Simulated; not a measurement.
**CH₂B (quartet): inputs that go wrong at scale of all distances = 1.725**

2 inputs are run for CH₂B (quartet) as typed; the log has to tell whether the result can be used and what must change.

Computed with an electronic-structure code, Gaussian basis. Level: the settings change from run to run.

15 further runs of the same task are left out: 13 that didn't finish, 2 set aside as unsound or not needed. Runs told in other sessions of the task aren't counted.

## (1) The geometry

The geometry derives from a PBE0/def2-TZVP stationary point (not a proven minimum). All distances are scaled together.

4 atoms, charge 0, spin multiplicity 4.

Atoms are counted from 1 here; the program's logs count them from 0.

No contacts short enough for the rule that draws bonds.

## (2) Attempt 1

File in.yaml:

```yaml
crystal:
  periodic: [false, false, false]
  atoms:
    - {symbol: B, position_ang: [0.000000, 0.000000, 1.550486]}
    - {symbol: C, position_ang: [0.000000, 0.000000, -1.046339]}
    - {symbol: H, position_ang: [0.000000, -1.574414, -2.080999]}
    - {symbol: H, position_ang: [0.000000, 1.574414, -2.080999]}
basis:
  gaussian: {orbitals: 6-31G}
magnetization: {spin_polarized: false, initial_magnetization: 3}
correlation: {method: sc_nevpt2, electrons: valence}
scf: {lower_state_search: light}
```

Command:

```
$ dft run in.yaml --threads 1 --pin off --events-out ev --progress --plain --max-ram 2393MiB
```

What it wrote:

```text
Error: this correlation method needs an active space: name one as the reference
```

Run time: 0.03 s. Hardware: 1 thread of Arm Neoverse V1, shared host.

What is wrong: The run was refused. This method needs an active space and has none. Cure: add an active_space block.

## (3) Attempt 2

File in.yaml:

```yaml
crystal:
  periodic: [false, false, false]
  atoms:
    - {symbol: B, position_ang: [0.000000, 0.000000, 1.550486]}
    - {symbol: C, position_ang: [0.000000, 0.000000, -1.046339]}
    - {symbol: H, position_ang: [0.000000, -1.574414, -2.080999]}
    - {symbol: H, position_ang: [0.000000, 1.574414, -2.080999]}
basis:
  gaussian: {orbitals: 6-31G}
magnetization: {spin_polarized: false, initial_magnetization: 3}
correlation: {method: sc_nevpt2, electrons: outside_noble_gas, active_space: {window: {electrons: 5, orbitals: 5}, states: [{multiplicity: 4, irrep: Sigma, weights: [1]}]}}
```

Same command.

What it wrote:

```text
Functional definition: HF
  name "HF"
  cite "Fock, Z. Phys. 61, 126 (1930) doi:10.1007/BF01340294"
  parent pbe
  exchange = exact_x
  correlation = 0
507 factors; integrals over basis functions are off by at most 8.6e-8 eV
mean field evaluation 1: about -1716.5899 eV, gradient 8.9e0 eV
mean field evaluation 2: about -1716.5915 eV, gradient 8.9e0 eV
mean field evaluation 4: about -1717.6715 eV, gradient 4.5e0 eV
mean field evaluation 8: about -1718.5572 eV, gradient 5.8e-1 eV
mean field evaluation 16: about -1718.5649 eV, gradient 1.5e-2 eV
mean field evaluation 32: about -1719.0152 eV, gradient 9.2e-2 eV
mean field evaluation 64: about -1718.7647 eV, gradient 2.2e-6 eV
mean field evaluation 96: about -1718.0586 eV, gradient 6.1e-5 eV
mean field evaluation 128: about -1719.0133 eV, gradient 2.1e-1 eV
mean field evaluation 160: about -1717.2747 eV, gradient 1.6e0 eV
mean field evaluation 192: about -1718.8846 eV, gradient 1.0e0 eV
mean field evaluation 224: about -1719.0150 eV, gradient 1.6e-1 eV
mean field evaluation 256: about -1718.5648 eV, gradient 4.0e-2 eV
mean field -1719.01510869 eV, -63.1726400541 hartree, gradient 1.5e-6 eV, S^2 3.750000; 24 other end points of the search recorded, 0 dependent functions left out
reference -1718.76472262 eV, -63.1634385356 hartree; 8, 5 occupied and 14, 17 virtual orbitals, 507 factors
Error: the irrep Sigma is not accepted for these orbitals, which take A1, B1, B2, A2, or 1 to 4
```

Run time: 0.75 s. Hardware: 1 thread of Arm Neoverse V1, shared host.

What is wrong: The run stopped with an error. The symmetry label isn't among those of the (sub)group in which the program labels its orbitals. To mend it, name an irrep that the log lists.

## (4) Summary

| attempt | level | ended | cause | time |
| --- | --- | --- | --- | --- |
| 1 | 'sc_nevpt2'/6-31G | refused | this method needs an active space and has none | 0.03 s |
| 2 | NEVPT2(5,5)/6-31G | stopped by an error | the symmetry label isn't among those of the (sub)group in which the program labels its orbitals | 0.75 s |

1 refused, 1 stopped by an error.
